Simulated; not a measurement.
Nb (bcc (W type), Im-3m) is relaxed with DFT-PBE with PAW potentials. What lattice parameters of the conventional cell result?

a = 3.309 Å.

Measured, for comparison: a (Å) 3.294 [static lattice; 0 K; as given in Daniel Mejia-Rodriguez, S. B. Trickey, Physical review. B. (2018), arXiv:1807.09216] against 3.309. The calculation is for a static lattice.

Symmetry was held in the PBE relaxation. No spin polarisation was allowed.

Potentials: the earlier of the program's two PAW sets.
